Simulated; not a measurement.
# C3H3: vertical and adiabatic energies of changing the electron count

A script is to give vertical and adiabatic energies of changing the electron count; the system is C3H3.

Computed with an electronic-structure code through its Python package. Level of theory: B3LYP/6-31G*.

**Experimental background.**

Propargyl radical, C₃H₃: measured properties of the free and matrix-isolated molecule

Propargyl, H₂C–C≡CH, is a planar, resonance-stabilized radical whose unpaired electron is shared between the CH₂ carbon and the terminal acetylenic carbon. Its nearly linear carbon chain makes it a near-prolate top with one large and two small, nearly equal rotational constants.

For the gas-phase ground vibrational state, a combined fit to laboratory and interstellar rotational lines gives B = 9523.6746 ± 0.0041 MHz and C = 9206.8776 ± 0.0041 MHz (3σ) [1]. Earlier high-resolution infrared work gave A = 9.60847 ± 0.00018 cm⁻¹ and (B+C)/2 = 0.312386 ± 0.000012 cm⁻¹ (1σ), as quoted in [2]; the latter agrees with the rotational fit within its uncertainty.

The rotational fit also shows hyperfine coupling at both ends of the chain. The Fermi contact constants are −54.20 ± 0.12 MHz for the two equivalent methylenic hydrogens and −36.322 ± 0.025 MHz for the acetylenic one [1]. The dipolar components are T_aa = 17.400 ± 0.026 and T_bb = −17.220 ± 0.038 MHz for the acetylenic hydrogen, and T_aa = −14.122 ± 0.020 MHz for the methylenic ones (all 3σ) [1].

The dipole moment is small: Stark spectra in superfluid helium droplets, fitted with a rotational temperature of 0.37 K, give −0.150 ± 0.005 D, the magnitude being measured and the sign taken from ab initio calculation [2]. The equal magnitude adopted from earlier work in [1] appears to be the same determination.

The acetylenic C–H stretch has its band origin at 3322.292 ± 0.010 cm⁻¹ in the gas phase, quoted from earlier work, and at 3322.15 ± 0.01 cm⁻¹ in helium droplets [2]. In an argon matrix at 4 K, a band at 3309 cm⁻¹ is assigned to propargyl formed by pyrolysis of 2-cyclopentenone [4]; its lower position is probably a matrix shift. Earlier rare-gas matrix work also identified bands at 484 and 686 cm⁻¹ [2]. A harmonic calculation should place the C–H stretch roughly 130 cm⁻¹ above the observed fundamental.

The adiabatic ionization energy is 8.70 eV, from a strong band in the mass-selected threshold photoelectron spectrum of pyrolysis products, assigned with the help of a Franck–Condon simulation [3].

Sources

[1] "Detection of the propargyl radical at lambda 3 mm" (2021, arXiv:2112.05370)
[2] "Free Radicals in Superfluid Liquid Helium Nanodroplets: A Pyrolysis Source for the Production of Propargyl Radical" (2006, arXiv:physics/0608086)
[3] "Decomposition of Picolyl Radicals at High Temperature: A Mass Selective Threshold Photoelectron Spectroscopy Study" (2019, doi:10.1002/chem.201903937)
[4] "Thermal Decomposition of 2-Cyclopentenone" (2024, doi:10.1021/acs.jpca.4c05532)

The values used for the comparison:

From “Decomposition of Picolyl Radicals at High Temperature: A Mass Selective Threshold Photoelectron Spectroscopy Study”, 2019, pmc:6972682, for the gas of C3H3: ionisation energy 8.7 eV (adiabatic).

From “Free Radicals in Superfluid Liquid Helium Nanodroplets: A Pyrolysis Source for the Production of Propargyl Radical”, 2006, arxiv:physics/0608086, for the gas of C3H3: rotational constant 9.60847 ± 0.00018 cm⁻¹.

How close the calculation comes is told below.

## (1) The system

Bond lengths: C1–C2 1.205 Å, C2–C3 1.463 Å, C1–H4 1.058 Å, C3–H5 1.109 Å, C3–H6 1.109 Å. Angles: C1–C2–C3 180.0°, C2–C1–H4 180.0°, C2–C3–H5 109.5°, C2–C3–H6 109.5°, H5–C3–H6 109.5°.

The script reads c3h3.xyz:

```xyz
6

C     1.46680   -0.20170    0.18730
C     0.28560    0.03670    0.15490
C    -1.14800    0.32620    0.11570
H     2.50380   -0.41110    0.21570
H    -1.38960    0.87470   -0.81790
H    -1.71870   -0.62480    0.14420
```

## (2) Script

c3h3.py

```python
"""How C3H3 relaxes after losing an electron."""

import itertools

import dft as az
from ase.data import atomic_numbers, covalent_radii
import numpy as np

BASIS = "6-31G*"
FUNCTIONAL = "b3lyp"
CHARGE = 1


def main() -> None:
    c3h3 = az.Crystal.molecule_from_extxyz("c3h3.xyz")

    base = c3h3.calculation().basis(gaussian=BASIS).functional(FUNCTIONAL).spin("collinear", total=1)
    symbols = [site.symbol for site in c3h3.cartesian_sites]
    start = np.array([site.position_ang for site in c3h3.cartesian_sites], dtype=float)
    rep = base.relax(force_tolerance=0.01, max_steps=100).run(threads=1, pin="off").report
    end = np.array(rep["positions_ang"])

    minimum = az.Crystal.molecule()
    for symbol, place in zip(symbols, end):
        minimum = minimum.atom(symbol, place.tolist())
    ion = (
        minimum.calculation()
        .basis(gaussian=BASIS)
        .functional(FUNCTIONAL)
        .charge(CHARGE)
    )
    vertical = ion.run(threads=1, pin="off").report
    settled = ion.relax(force_tolerance=0.01, max_steps=80).run(threads=1, pin="off").report
    print(f"vertical ionisation energy   {vertical['free_energy_ev'] - rep['free_energy_ev']:.3f} eV")
    print(f"adiabatic, no zero point     {settled['free_energy_ev'] - rep['free_energy_ev']:.3f} eV")
    print(f"relaxation energy of the ion {vertical['free_energy_ev'] - settled['free_energy_ev']:.3f} eV")
    ionised = np.array(settled["positions_ang"])
    # pairs closer than 1.2 times the sum of covalent radii, before or after
    radius = [covalent_radii[atomic_numbers[s]] for s in symbols]
    span = lambda where, i, j: np.linalg.norm(where[i] - where[j])
    bonded = [(i, j) for i, j in itertools.combinations(range(len(symbols)), 2) if min(span(end, i, j), span(ionised, i, j)) < 1.2 * (radius[i] + radius[j])]
    print("pair        before    after (A)")
    for i, j in bonded:
        print(f"{symbols[i]}{i}-{symbols[j]}{j}".ljust(10), f"{span(end, i, j):8.4f} {span(ionised, i, j):8.4f}")
    for first, second in list(itertools.combinations(bonded, 2)):
        shared = set(first) & set(second)
        if shared and symbols[(j := shared.pop())] != "H":
            i, k = sorted((set(first) | set(second)) - {j})
            u, v = ionised[i] - ionised[j], ionised[k] - ionised[j]
            angle = np.degrees(np.arccos(np.clip(u @ v / np.linalg.norm(u) / np.linalg.norm(v), -1, 1)))
            print(f"final angle {symbols[i]}{i}-{symbols[j]}{j}-{symbols[k]}{k}: {angle:.2f} deg")


if __name__ == "__main__":
    main()
```

## (3) The input behind the calls

The engine receives this input (first run):

```yaml
crystal:
  periodic: [false, false, false]
  atoms:
    - { symbol: C, position_ang: [1.4668, -0.2017, 0.1873] }
    - { symbol: C, position_ang: [0.2856, 0.0367, 0.1549] }
    - { symbol: C, position_ang: [-1.148, 0.3262, 0.1157] }
    - { symbol: H, position_ang: [2.5038, -0.4111, 0.2157] }
    - { symbol: H, position_ang: [-1.3896, 0.8747, -0.8179] }
    - { symbol: H, position_ang: [-1.7187, -0.6248, 0.1442] }
basis:
  gaussian:
    orbitals: "6-31G*"
hamiltonian:
  xc: b3lyp
magnetization:
  spin_polarized: true
  initial_magnetization: 1.0
relax:
  f_tol: 0.01
  max_steps: 100
```

## (4) Running it

On the command line:

```bash
python c3h3.py
```

The log of the run:

```text
vertical ionisation energy   8.453 eV
adiabatic, no zero point     8.435 eV
relaxation energy of the ion 0.017 eV
pair        before    after (A)
C0-C1        1.2284   1.2325
C0-H3        1.0659   1.0780
C1-C2        1.3697   1.3480
C2-H4        1.0858   1.0924
C2-H5        1.0858   1.0924
final angle C1-C0-H3: 180.00 deg
final angle C0-C1-C2: 179.99 deg
final angle C1-C2-H4: 120.84 deg
final angle C1-C2-H5: 120.84 deg
final angle H4-C2-H5: 118.33 deg
```

Run time: 11 s. Hardware: 1 thread of Intel Xeon 6975P-C (Granite Rapids), shared host; peak memory 0.2 GiB.

## (5) What changed from run to run

The engine's inputs for the other runs:

Run 2, against run 1:

```diff
@@ -4,6 +4,6 @@
-    - { symbol: C, position_ang: [1.4668, -0.2017, 0.1873] }
-    - { symbol: C, position_ang: [0.2856, 0.0367, 0.1549] }
-    - { symbol: C, position_ang: [-1.148, 0.3262, 0.1157] }
-    - { symbol: H, position_ang: [2.5038, -0.4111, 0.2157] }
-    - { symbol: H, position_ang: [-1.3896, 0.8747, -0.8179] }
-    - { symbol: H, position_ang: [-1.7187, -0.6248, 0.1442] }
+    - { symbol: C, position_ang: [1.4872283628643985, -0.20794615000194314, 0.1845806758052819] }
+    - { symbol: C, position_ang: [0.27971704880229004, -0.0391217482976893, 0.0346780383086248] }
+    - { symbol: C, position_ang: [-1.0666169735909523, 0.14906779261948339, -0.13251551984131585] }
+    - { symbol: H, position_ang: [2.534994015085423, -0.3542565875314504, 0.31496908229035114] }
+    - { symbol: H, position_ang: [-1.4488225815504678, 0.9957052682476044, -0.6946803388833] }
+    - { symbol: H, position_ang: [-1.786599871610691, -0.5434485750360049, 0.2928680623203582] }
@@ -15,6 +15 @@
-magnetization:
-  spin_polarized: true
-  initial_magnetization: 1.0
-relax:
-  f_tol: 0.01
-  max_steps: 100
+total_charge: 1.0
```

Run 3, against run 1:

```diff
@@ -4,6 +4,6 @@
-    - { symbol: C, position_ang: [1.4668, -0.2017, 0.1873] }
-    - { symbol: C, position_ang: [0.2856, 0.0367, 0.1549] }
-    - { symbol: C, position_ang: [-1.148, 0.3262, 0.1157] }
-    - { symbol: H, position_ang: [2.5038, -0.4111, 0.2157] }
-    - { symbol: H, position_ang: [-1.3896, 0.8747, -0.8179] }
-    - { symbol: H, position_ang: [-1.7187, -0.6248, 0.1442] }
+    - { symbol: C, position_ang: [1.4872283628643985, -0.20794615000194314, 0.1845806758052819] }
+    - { symbol: C, position_ang: [0.27971704880229004, -0.0391217482976893, 0.0346780383086248] }
+    - { symbol: C, position_ang: [-1.0666169735909523, 0.14906779261948339, -0.13251551984131585] }
+    - { symbol: H, position_ang: [2.534994015085423, -0.3542565875314504, 0.31496908229035114] }
+    - { symbol: H, position_ang: [-1.4488225815504678, 0.9957052682476044, -0.6946803388833] }
+    - { symbol: H, position_ang: [-1.786599871610691, -0.5434485750360049, 0.2928680623203582] }
@@ -15,3 +15 @@
-magnetization:
-  spin_polarized: true
-  initial_magnetization: 1.0
+total_charge: 1.0
@@ -20 +18 @@
-  max_steps: 100
+  max_steps: 80
```

## (6) What each run gave

One row for each of the 3 runs:

| run | kind of run | system | unpaired or total moment | energy (eV) | <S²> | SCF cycles in all | CPU time (s) |
| --- | --- | --- | --- | --- | --- | --- | --- |
| 1 | relaxation | C3H3 | 1 | -3156.5557 | 0.77 | 73 | 6.7 |
| 2 | single point | C3H3, charge +1 | not set | -3148.1030 | 0.00 | 13 | 0.3 |
| 3 | relaxation | C3H3, charge +1 | not set | -3148.1202 | 0.00 | 48 | 3.2 |

Totals carry meaning only in balanced differences at one level of theory.

## (7) Path of the relaxation of run 1

Relaxation path:

| step | E - E(step 1) (eV) | largest force component (eV/Å) |
| --- | --- | --- |
| 1 | 0.0000 | 3.3262 |
| 2 | -0.3645 | 1.9521 |
| 3 | -0.3951 | 3.5288 |
| 4 | -0.5633 | 0.2230 |
| 5 | -0.5679 | 0.0769 |
| 6 | -0.5680 | 0.0123 |
| 7 | -0.5680 | 0.0004 |

Step 1 is the start.

Before: Bond lengths: C1–C2 1.205 Å, C2–C3 1.463 Å, C1–H4 1.058 Å, C3–H5 1.109 Å, C3–H6 1.109 Å. Angles: C1–C2–C3 180.0°, C2–C1–H4 180.0°, C2–C3–H5 109.5°, C2–C3–H6 109.5°, H5–C3–H6 109.5°.

After: Bond lengths: C1–C2 1.228 Å, C2–C3 1.370 Å, C1–H4 1.066 Å, C3–H5 1.086 Å, C3–H6 1.086 Å. Angles: C1–C2–C3 180.0°, C2–C1–H4 180.0°, C2–C3–H5 121.1°, C2–C3–H6 121.1°, H5–C3–H6 117.8°.

## (8) Path of the relaxation of run 3

Step by step:

| step | E - E(step 1) (eV) | largest force component (eV/Å) |
| --- | --- | --- |
| 1 | 0.0000 | 1.3415 |
| 2 | -0.0160 | 0.3730 |
| 3 | 0.0520 | 1.1338 |
| 4 | -0.0172 | 0.0121 |
| 5 | -0.0172 | 0.0021 |

Step 1 is the start. Step 3 was tried and not accepted.

Before: Bond lengths: C1–C2 1.228 Å, C2–C3 1.370 Å, C1–H4 1.066 Å, C3–H5 1.086 Å, C3–H6 1.086 Å. Angles: C1–C2–C3 180.0°, C2–C1–H4 180.0°, C2–C3–H5 121.1°, C2–C3–H6 121.1°, H5–C3–H6 117.8°.

After: Bond lengths: C1–C2 1.233 Å, C2–C3 1.348 Å, C1–H4 1.078 Å, C3–H5 1.092 Å, C3–H6 1.092 Å. Angles: C1–C2–C3 180.0°, C2–C1–H4 180.0°, C2–C3–H5 120.8°, C2–C3–H6 120.8°, H5–C3–H6 118.3°.

## (9) What came out

| quantity | value |
| --- | --- |
| vertical ionisation energy | 8.453 eV |
| adiabatic ionisation energy, no zero point | 8.435 eV |
| runs compared | 3 |

The ionisation energy is a difference of two total energies at the neutral geometry; letting the ion relax lowers it by 0.02 eV. A measured ionisation energy of C3H3 is 8.7 eV (“Decomposition of Picolyl Radicals at High Temperature: A Mass Selective Threshold Photoelectron Spectroscopy Study”, 2019, pmc:6972682); the calculated 8.44 eV misses it by -3.0 %. The relaxed geometry gives a rotational constant A of 9.6733 cm⁻¹ for the commonest isotopes; measured is 9.60847 cm⁻¹ (quoted in “Free Radicals in Superfluid Liquid Helium Nanodroplets: A Pyrolysis Source for the Production of Propargyl Radical”, 2006, arxiv:physics/0608086), a miss of +0.7 %. Ground-state constants hold zero-point motion. Run 1: After 6 moves the largest shift is 0.316 Å, of atom 3 (C). Run 3: After 3 moves the largest shift is 0.014 Å, of atom 2 (C). What to keep in mind:
- The energies are electronic: no zero-point or thermal terms, and the basis set is short of its limit. The product may relax into another structure. Each relaxation finds its nearest minimum, which needn't be the lowest.
- The run takes the species as open-shell (spin multiplicity 2), which needn't be its ground state.
- b3lyp holds the VWN-RPA fit, as in Gaussian; the form of ORCA and Turbomole is b3lyp5.
- Only the spin states typed were run; another state of an ion can lie lower, by up to an eV or two.
